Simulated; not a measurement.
# BO (doublet): correlated methods under varied settings

What do other methods and options give for BO (doublet) at this geometry, and how long do they take?

Computed with an electronic-structure code, Gaussian basis. Level: the settings change from run to run.

21 further runs of the same task are left out: 2 for a known fault of the program, 8 that didn't finish, 11 set aside as unsound or not needed. Runs told in other sessions of the task aren't counted.

## Step 1: What is computed

The geometry is a PBE0/def2-TZVP stationary point (not a proven minimum) of the parent state, kept for this charge and spin.

2 atoms, charge 0, spin multiplicity 2.

Atoms are counted from 1 here; the program's logs count them from 0.

Bond lengths: B1–O2 1.403 Å.

As a file:

```xyz
2
charge 0, multiplicity 2
B     0.0000    0.0000    0.0000
O     0.0000    0.0000    1.4032
```

## Step 2: MRCISD+Q(relaxed)(1,8)/cc-pVDZ

Input file in.yaml:

```yaml
crystal:
  periodic: [false, false, false]
  atoms:
    - {symbol: B, position_ang: [0.000000, 0.000000, 0.000000]}
    - {symbol: O, position_ang: [0.000000, 0.000000, 1.403204]}
basis:
  gaussian: {orbitals: cc-pVDZ, fitting: {mean_field: def2-universal-jkfit}}
magnetization: {spin_polarized: false, initial_magnetization: 1}
correlation: {method: fic_mrcisd_q_relaxed, electrons: outside_noble_gas, active_space: {window: {electrons: 1, orbitals: 8}}}
```

Run with:

```console
> dft run in.yaml --threads 1 --pin off --events-out ev --progress --plain --max-ram 2393MiB
```

The log of the run:

```text
Functional definition: HF
  name "HF"
  cite "Fock, Z. Phys. 61, 126 (1930) doi:10.1007/BF01340294"
  parent pbe
[...]
152 factors; integrals over basis functions are off by at most 9.1e-2 eV
[...]
mean field -2706.55148652 eV, -99.4639325630 hartree, gradient 1.2e-6 eV, S^2 0.750000; 4 other end points of the search recorded, 0 dependent functions left out
reference -2706.55148652 eV, -99.4639325630 hartree; 7, 6 occupied and 21, 22 virtual orbitals, 152 factors
state -2706.55148652 eV, -99.4639325630 hartree
contracted CI cycle   1: correlation 0.00000000 eV, 0.0000000000 hartree, residual 2.65e1 eV
contracted CI cycle   2: correlation -6.40110280 eV, -0.2352361891 hartree, residual 4.59e0 eV
contracted CI cycle   3: correlation -6.74514702 eV, -0.2478795810 hartree, residual 1.88e0 eV
contracted CI cycle   4: correlation -6.79735871 eV, -0.2497983252 hartree, residual 6.56e-1 eV
contracted CI cycle   5: correlation -6.80464891 eV, -0.2500662350 hartree, residual 2.21e-1 eV
contracted CI cycle   6: correlation -6.80546517 eV, -0.2500962322 hartree, residual 6.69e-2 eV
contracted CI cycle   7: correlation -6.80553033 eV, -0.2500986266 hartree, residual 2.02e-2 eV
contracted CI cycle   8: correlation -6.80553659 eV, -0.2500988566 hartree, residual 5.66e-3 eV
contracted CI cycle   9: correlation -6.80553708 eV, -0.2500988749 hartree, residual 1.69e-3 eV
contracted CI cycle  10: correlation -6.80553712 eV, -0.2500988764 hartree, residual 4.15e-4 eV
state -2706.55148652 eV, -99.4639325630 hartree; corrected -2714.08809791 eV, -99.7408979233 hartree
state -2706.01181196 eV, -99.4440998890 hartree
contracted CI cycle   1: correlation 0.00000000 eV, 0.0000000000 hartree, residual 2.43e1 eV
contracted CI cycle   2: correlation -5.49959482 eV, -0.2021063820 hartree, residual 3.74e0 eV
contracted CI cycle   3: correlation -5.76486508 eV, -0.2118548842 hartree, residual 1.75e0 eV
contracted CI cycle   4: correlation -5.82018921 eV, -0.2138880083 hartree, residual 7.26e-1 eV
contracted CI cycle   5: correlation -5.82962071 eV, -0.2142346098 hartree, residual 2.74e-1 eV
contracted CI cycle   6: correlation -5.83090208 eV, -0.2142816990 hartree, residual 9.61e-2 eV
contracted CI cycle   7: correlation -5.83108481 eV, -0.2142884144 hartree, residual 3.68e-2 eV
contracted CI cycle   8: correlation -5.83111204 eV, -0.2142894150 hartree, residual 1.59e-2 eV
contracted CI cycle   9: correlation -5.83111708 eV, -0.2142896002 hartree, residual 7.02e-3 eV
contracted CI cycle  10: correlation -5.83111814 eV, -0.2142896392 hartree, residual 3.39e-3 eV
contracted CI cycle  11: correlation -5.83111847 eV, -0.2142896514 hartree, residual 1.89e-3 eV
contracted CI cycle  12: correlation -5.83111854 eV, -0.2142896539 hartree, residual 6.96e-4 eV
state -2706.01181196 eV, -99.4440998890 hartree; corrected -2712.37783009 eV, -99.6780467401 hartree
state -2706.55148652 eV, -99.4639325630 hartree; corrected -2714.08809791 eV, -99.7408979233 hartree
WARN: 7 active orbitals are nearly empty or full. The corrections depend on them more than the energy does, and are more stable in an active space without them
Total energy: -2714.08809791 eV, -99.7408979233 hartree
```

It took 2.9 s on 1 thread of Arm Neoverse V2, shared host.

From the report: 4 determinants; active occupations 1.00, 0.00, 0.00, 0.00, 0.00, 0.00, 0.00, 0.00. The report marks this result as in doubt.

## Step 3: MRCISD+Q(relaxed)(3,2)/6-31G*

Input file in.yaml:

```yaml
crystal:
  periodic: [false, false, false]
  atoms:
    - {symbol: B, position_ang: [0.000000, 0.000000, 0.000000]}
    - {symbol: O, position_ang: [0.000000, 0.000000, 1.403204]}
basis:
  gaussian: {orbitals: "6-31G*"}
magnetization: {spin_polarized: false, initial_magnetization: 1}
correlation: {method: fic_mrcisd_q_relaxed, electrons: valence, active_space: {window: {electrons: 3, orbitals: 2}}}
accuracy: high
scf: {lower_state_search: full}
```

Launched as before.

The log of the run, shortened:

```text
Functional definition: HF
  name "HF"
  cite "Fock, Z. Phys. 61, 126 (1930) doi:10.1007/BF01340294"
  parent pbe
[...]
512 factors; integrals over basis functions are off by at most 3.5e-9 eV
[...]
mean field -2706.32314439 eV, -99.4555411445 hartree, gradient 2.0e-8 eV, S^2 0.750000; 9 other end points of the search recorded, 0 dependent functions left out
reference -2706.32314439 eV, -99.4555411445 hartree; 7, 6 occupied and 23, 24 virtual orbitals, 512 factors
state -2706.32314439 eV, -99.4555411445 hartree
contracted CI cycle   1: correlation 0.00000000 eV, 0.0000000000 hartree, residual 2.55e1 eV
contracted CI cycle   2: correlation -6.18708718 eV, -0.2273712601 hartree, residual 5.11e0 eV
contracted CI cycle   3: correlation -6.60647734 eV, -0.2427835641 hartree, residual 2.10e0 eV
contracted CI cycle   4: correlation -6.67900380 eV, -0.2454488624 hartree, residual 8.32e-1 eV
[...]
contracted CI cycle  10: correlation -5.68931276 eV, -0.2090783876 hartree, residual 1.68e-3 eV
contracted CI cycle  11: correlation -5.68931280 eV, -0.2090783892 hartree, residual 4.46e-4 eV
contracted CI cycle  12: correlation -5.68931281 eV, -0.2090783893 hartree, residual 1.30e-4 eV
contracted CI cycle  13: correlation -5.68931281 eV, -0.2090783893 hartree, residual 3.91e-5 eV
contracted CI cycle  14: correlation -5.68931281 eV, -0.2090783893 hartree, residual 9.98e-6 eV
contracted CI cycle  15: correlation -5.68931281 eV, -0.2090783893 hartree, residual 2.86e-6 eV
contracted CI cycle  16: correlation -5.68931281 eV, -0.2090783893 hartree, residual 9.69e-7 eV
contracted CI cycle  17: correlation -5.68931281 eV, -0.2090783893 hartree, residual 3.35e-7 eV
state -2705.75636480 eV, -99.4347123788 hartree; corrected -2711.96926010 eV, -99.6630320700 hartree
state -2706.32314439 eV, -99.4555411445 hartree; corrected -2713.73822291 eV, -99.7280402542 hartree
WARN: 1 active orbitals are nearly empty or full. The corrections depend on them more than the energy does, and are more stable in an active space without them
Total energy: -2713.73822291 eV, -99.7280402542 hartree
```

Run time: 0.9 s. Hardware: 1 thread of Arm Neoverse V2, shared host.

From the report: 1 determinant; active occupations 2.00, 1.00. The report marks this result as in doubt.

## Step 4: BCCD on ROHF/cc-pVDZ

Input file in.yaml:

```yaml
crystal:
  periodic: [false, false, false]
  atoms:
    - {symbol: B, position_ang: [0.000000, 0.000000, 0.000000]}
    - {symbol: O, position_ang: [0.000000, 0.000000, 1.403204]}
basis:
  gaussian: {orbitals: cc-pVDZ}
magnetization: {spin_polarized: false, initial_magnetization: 1}
correlation: {method: bccd, electrons: outside_noble_gas}
scf: {lower_state_search: off}
```

The command is unchanged.

The log of the run, shortened:

```text
Functional definition: HF
  name "HF"
  cite "Fock, Z. Phys. 61, 126 (1930) doi:10.1007/BF01340294"
  parent pbe
[...]
260 factors; integrals over basis functions are off by at most 6.7e-4 eV
[...]
mean field -2706.55256650 eV, -99.4639722516 hartree, gradient 1.7e-6 eV, S^2 0.750000; 0 other end points of the search recorded, 0 dependent functions left out
2 core orbitals not correlated: weight in the atoms' cores, before any rotation towards them, 1.000 or more for the frozen orbitals, at most 0.000 for the correlated occupied ones
reference -2706.55256650 eV, -99.4639722516 hartree; 5, 4 occupied and 21, 22 virtual orbitals, 260 factors
second order -7.31994555 eV of doubles, -0.03139852 eV of singles
cycle   1  -6.56857176 eV  change    7.8e-1 eV  update   1.7e-1
[...]
cycle  14  -7.21673196 eV  change    3.1e-6 eV  update   5.1e-6
Total energy: -2713.76929846 eV, -99.7291822595 hartree
Checks for a lower state left out: stability, starts, cluster_reference, orbital_swaps, neighbouring_geometries, increment
```

It took 0.42 s on 1 thread of Arm Neoverse V2, shared host.

From the report: correlation -7.2167 eV; largest double amplitude 0.08.

## Step 5: CCSD(T) on ROHF/cc-pVDZ

in.yaml, as its differences from that of step 4:

```diff
@@ -8,3 +8,3 @@
 magnetization: {spin_polarized: false, initial_magnetization: 1}
-correlation: {method: bccd, electrons: outside_noble_gas}
-scf: {lower_state_search: off}
+hamiltonian: {pseudopotentials: {relativity: none}}
+correlation: {method: ccsd_t, electrons: valence, diis_vectors: 12}
```

Launched as before.

The log of the run, shortened:

```text
Functional definition: HF
  name "HF"
  cite "Fock, Z. Phys. 61, 126 (1930) doi:10.1007/BF01340294"
  parent pbe
[...]
260 factors; integrals over basis functions are off by at most 6.7e-4 eV
[...]
mean field -2706.55256650 eV, -99.4639722516 hartree, gradient 1.7e-6 eV, S^2 0.750000; 4 other end points of the search recorded, 0 dependent functions left out
[...]
determinant -2706.55256650 eV, -99.4639722516 hartree, with singles and doubles -2713.85232690 eV, -99.7322334983 hartree
determinant -2706.01249034 eV, -99.4441248188 hartree, with singles and doubles -2712.24566775 eV, -99.6731898636 hartree
2 core orbitals not correlated: weight in the atoms' cores, before any rotation towards them, 1.000 or more for the frozen orbitals, at most 0.000 for the correlated occupied ones
reference -2706.55256650 eV, -99.4639722516 hartree; 5, 4 occupied and 21, 22 virtual orbitals, 260 factors
second order -7.31994555 eV of doubles, -0.03139852 eV of singles
cycle   1  -7.30163903 eV  change   -1.9e-3 eV  update   1.7e-3
[...]
cycle   9  -7.30313447 eV  change    2.3e-6 eV  update   2.4e-6
perturbative correction -0.40224654 eV, -0.0147822877 hartree
Total energy: -2714.25794751 eV, -99.7471397809 hartree
```

It took 0.75 s on 1 thread of Arm Neoverse V2, shared host.

From the report: correlation -7.7054 eV; T1 0.048; largest double amplitude 0.08.

## Step 6: CCSDT(Q) on ROHF/cc-pVDZ

in.yaml, as its differences from that of step 5:

```diff
@@ -8,3 +8,3 @@
 magnetization: {spin_polarized: false, initial_magnetization: 1}
-hamiltonian: {pseudopotentials: {relativity: none}}
-correlation: {method: ccsd_t, electrons: valence, diis_vectors: 12}
+correlation: {method: ccsdt_q, electrons: outside_noble_gas}
+accuracy: high
```

The command is unchanged.

The log of the run, shortened:

```text
Functional definition: HF
  name "HF"
  cite "Fock, Z. Phys. 61, 126 (1930) doi:10.1007/BF01340294"
  parent pbe
[...]
514 factors; integrals over basis functions are off by at most 3.1e-9 eV
[...]
mean field -2706.55260242 eV, -99.4639735718 hartree, gradient 7.4e-9 eV, S^2 0.750000; 4 other end points of the search recorded, 0 dependent functions left out
[...]
determinant -2706.55260242 eV, -99.4639735718 hartree, with singles and doubles -2713.85235728 eV, -99.7322346148 hartree
determinant -2706.01250605 eV, -99.4441253960 hartree, with singles and doubles -2712.24569024 eV, -99.6731906903 hartree
2 core orbitals not correlated: weight in the atoms' cores, before any rotation towards them, 1.000 or more for the frozen orbitals, at most 0.000 for the correlated occupied ones
reference -2706.55260242 eV, -99.4639735718 hartree; 5, 4 occupied and 21, 22 virtual orbitals, 514 factors
second order -7.31995466 eV of doubles, -0.03139866 eV of singles
cycle   1  -6.67511547 eV  change    6.8e-1 eV  update   1.8e-1
[...]
cycle  32  -7.73784693 eV  change  -3.1e-10 eV  update  8.3e-10
perturbative correction -0.01806397 eV, -0.0006638385 hartree
Total energy: -2714.30851332 eV, -99.7489980401 hartree
```

Wall time 7 s (1 thread of Arm Neoverse V2, shared host).

From the report: correlation -7.7559 eV; T1 0.046; largest double amplitude 0.10.

## Step 7: BCCD(T)/cc-pVDZ

in.yaml, as its differences from that of step 6:

```diff
@@ -8,3 +8,3 @@
 magnetization: {spin_polarized: false, initial_magnetization: 1}
-correlation: {method: ccsdt_q, electrons: outside_noble_gas}
-accuracy: high
+hamiltonian: {xc: {name: r2SCAN}}
+correlation: {method: bccd_t, electrons: all, diis_vectors: 1}
```

Same command.

The log of the run, shortened:

```text
Functional definition: r2SCAN
  name "r2SCAN"
  cite "Furness, Kaplan, Ning, Perdew & Sun, J. Phys. Chem. Lett. 11, 8208 (2020) doi:10.1021/acs.jpclett.0c02405"
  cite "Furness, Kaplan, Ning, Perdew & Sun, J. Phys. Chem. Lett. 11, 9248 (2020) doi:10.1021/acs.jpclett.0c03077"
  parent r2scan
[...]
260 factors; integrals over basis functions are off by at most 6.7e-4 eV
[...]
mean field -2719.51214425 eV, -99.9402279496 hartree, gradient 6.1e-7 eV, S^2 0.750000; 0 other end points of the search recorded, 0 dependent functions left out
[...]
reference -2706.12209508 eV, -99.4481527188 hartree; 7, 6 occupied and 21, 22 virtual orbitals, 260 factors
second order -8.21969336 eV of doubles, -0.40239973 eV of singles
cycle   1  -6.75840261 eV  change     1.8e0 eV  update   2.1e-1
[...]
cycle  37  -7.72961318 eV  change   -1.4e-5 eV  update   1.6e-5
perturbative correction -0.48821634 eV, -0.0179416196 hartree
Total energy: -2714.33992460 eV, -99.7501523833 hartree
```

Run time: 2.3 s. Hardware: 1 thread of Arm Neoverse V2, shared host.

From the report: correlation -8.2178 eV; largest double amplitude 0.08.

## Step 8: CISD/cc-pVTZ

Input file in.yaml:

```yaml
crystal:
  periodic: [false, false, false]
  atoms:
    - {symbol: B, position_ang: [0.000000, 0.000000, 0.000000]}
    - {symbol: O, position_ang: [0.000000, 0.000000, 1.403204]}
basis:
  gaussian: {orbitals: cc-pVTZ}
magnetization: {spin_polarized: false, initial_magnetization: 1}
correlation: {active_space: {ras: {orbitals: [4, 1, 53], electrons: 9, max_holes: 2, max_particles: 2}, fixed_orbitals: true}}
```

Same command.

The log of the run:

```text
Functional definition: HF
  name "HF"
  cite "Fock, Z. Phys. 61, 126 (1930) doi:10.1007/BF01340294"
  parent pbe
  exchange = exact_x
  correlation = 0
369 factors; integrals over basis functions are off by at most 8.3e-4 eV
mean field evaluation 1: about -2702.8918 eV, gradient 4.0e1 eV
mean field evaluation 2: about -2702.8934 eV, gradient 4.0e1 eV
mean field evaluation 4: about -2706.9772 eV, gradient 4.3e0 eV
mean field evaluation 8: about -2707.3128 eV, gradient 4.7e-1 eV
mean field evaluation 16: about -2706.6585 eV, gradient 4.2e0 eV
mean field -2707.31805690 eV, -99.4921035050 hartree, gradient 4.1e-6 eV, S^2 0.750000; 4 other end points of the search recorded, 0 dependent functions left out
reference -2707.31805690 eV, -99.4921035050 hartree; 7, 6 occupied and 53, 54 virtual orbitals, 369 factors
state -2715.46619710 eV, -99.7915421344 hartree
Total energy: -2715.46619710 eV, -99.7915421344 hartree
```

Wall time 2.6 s (1 thread of Arm Neoverse V2, shared host).

From the report: 30,790 determinants.

## Step 9: CCSDT/6-31G*

Input file in.yaml:

```yaml
crystal:
  periodic: [false, false, false]
  atoms:
    - {symbol: B, position_ang: [0.000000, 0.000000, 0.000000]}
    - {symbol: O, position_ang: [0.000000, 0.000000, 1.403204]}
basis:
  gaussian: {orbitals: "6-31G*"}
magnetization: {spin_polarized: true, initial_magnetization: 1}
hamiltonian: {xc: {name: B3LYP}}
correlation: {method: ccsdt, electrons: outside_noble_gas}
scf: {lower_state_search: light}
```

Same command.

The log of the run, shortened:

```text
Functional definition: B3LYP
  name "B3LYP"
  cite "Stephens, Devlin, Chabalowski & Frisch, J. Phys. Chem. 98, 11623 (1994) doi:10.1021/j100096a001"
  cite "Becke, Phys. Rev. A 38, 3098 (1988) doi:10.1103/PhysRevA.38.3098"
  cite "Lee, Yang & Parr, Phys. Rev. B 37, 785 (1988) doi:10.1103/PhysRevB.37.785"
  cite "Vosko, Wilk & Nusair, Can. J. Phys. 58, 1200 (1980) doi:10.1139/p80-159"
[...]
461 factors; integrals over basis functions are off by at most 1.5e-7 eV
[...]
mean field -2720.67739821 eV, -99.9830502429 hartree, gradient 2.8e-6 eV, S^2 0.760992; 0 other end points of the search recorded, 0 dependent functions left out
2 core orbitals not correlated: weight in the atoms' cores, before any rotation towards them, 1.000 or more for the frozen orbitals, at most 0.000 for the correlated occupied ones
reference -2705.95001756 eV, -99.4418289867 hartree; 5, 4 occupied and 23, 24 virtual orbitals, 461 factors
second order -7.94710294 eV of doubles, -0.35481767 eV of singles
cycle   1  -6.63463173 eV  change     1.6e0 eV  update   2.2e-1
[...]
cycle  22  -7.90007677 eV  change    3.1e-7 eV  update   2.9e-7
Total energy: -2713.85009433 eV, -99.7321514531 hartree
```

Wall time 2.7 s (1 thread of Arm Neoverse V2, shared host).

From the report: ⟨S²⟩ of the determinant 0.761 (pure doublet: 0.75); correlation -7.9001 eV; T1 0.012; largest double amplitude 0.10. The orbitals are Kohn-Sham ones, so correlation energy and T1 don't compare with those on Hartree-Fock orbitals.

## Step 10: CCSDT(Q) on ROHF/cc-pVDZ

Input file in.yaml:

```yaml
crystal:
  periodic: [false, false, false]
  atoms:
    - {symbol: B, position_ang: [0.000000, 0.000000, 0.000000]}
    - {symbol: O, position_ang: [0.000000, 0.000000, 1.403204]}
basis:
  gaussian: {orbitals: cc-pVDZ}
magnetization: {spin_polarized: false, initial_magnetization: 1}
hamiltonian: {pseudopotentials: {relativity: scalar}}
correlation: {method: ccsdt_q, electrons: valence}
output: {forces: true}
```

The command is unchanged.

The log of the run, shortened:

```text
Functional definition: HF
  name "HF"
  cite "Fock, Z. Phys. 61, 126 (1930) doi:10.1007/BF01340294"
  parent pbe
[...]
462 factors; integrals over basis functions are off by at most 1.6e-7 eV
[...]
mean field -2708.05285764 eV, -99.5191069341 hartree, gradient 1.7e-6 eV, S^2 0.750000; 4 other end points of the search recorded, 0 dependent functions left out
[...]
determinant -2708.05285764 eV, -99.5191069341 hartree, with singles and doubles -2715.35555429 eV, -99.7874760862 hartree
determinant -2707.52132173 eV, -99.4995733499 hartree, with singles and doubles -2713.75485762 eV, -99.7286515684 hartree
2 core orbitals not correlated: weight in the atoms' cores, before any rotation towards them, 1.000 or more for the frozen orbitals, at most 0.000 for the correlated occupied ones
reference -2708.05285764 eV, -99.5191069341 hartree; 5, 4 occupied and 21, 22 virtual orbitals, 462 factors
second order -7.32360372 eV of doubles, -0.03151413 eV of singles
cycle   1  -6.67701000 eV  change    6.8e-1 eV  update   1.8e-1
[...]
cycle  22  -7.74132341 eV  change   -3.8e-7 eV  update   4.1e-7
perturbative correction -0.01807806 eV, -0.0006643563 hartree
[...]
Total energy: -2715.81225910 eV, -99.8042596784 hartree
Relativity: scalar
Atom 0 at     0.000000     0.000000     0.000000 Å, force    -0.000000     0.000000     8.277399 eV/Å
Atom 1 at     0.000000     0.000000     1.403204 Å, force     0.000000    -0.000000    -8.277399 eV/Å
Dipole moment:     0.000000     0.000000    -0.446485 e Å
```

Wall time 31 s (1 thread of Arm Neoverse V2, shared host); peak memory 0.43 GiB.

From the report: correlation -7.7594 eV; T1 0.046; largest double amplitude 0.10.

## Step 11: All runs side by side

 † marks a result that the program doubts.

```
                                    level         correlated  functions  energy (eV)    time
         MRCISD+Q(relaxed)(1,8)/cc-pVDZ †  outside noble gas         28   -2714.0881   2.9 s
          MRCISD+Q(relaxed)(3,2)/6-31G* †            valence         30   -2713.7382   0.9 s
                     BCCD on ROHF/cc-pVDZ  outside noble gas         28   -2713.7693  0.42 s
                  CCSD(T) on ROHF/cc-pVDZ            valence         28   -2714.2579  0.75 s
                 CCSDT(Q) on ROHF/cc-pVDZ  outside noble gas         28   -2714.3085     7 s
     BCCD(T)/cc-pVDZ (on r2SCAN orbitals)                all         28   -2714.3399   2.3 s
                             CISD/cc-pVTZ  outside noble gas         60   -2715.4662   2.6 s
         CCSDT/6-31G* (on B3LYP orbitals)  outside noble gas         30   -2713.8501   2.7 s
CCSDT(Q) on ROHF/cc-pVDZ (relativity set)            valence         28   -2715.8123    31 s
```

## Step 12: Outcome

| quantity | value |
| --- | --- |
| runs | 9 |
| quickest | BCCD on ROHF/cc-pVDZ, 0.42 s |
| slowest | CCSDT(Q) on ROHF/cc-pVDZ (relativity set), 31 s |

**Reading.** Total energies in different bases, with other cores or another treatment of relativity can't be set against each other. CCSDT(Q) on ROHF/cc-pVDZ (relativity set) took 74 times as long as BCCD on ROHF/cc-pVDZ; the jobs differ in more than the method.
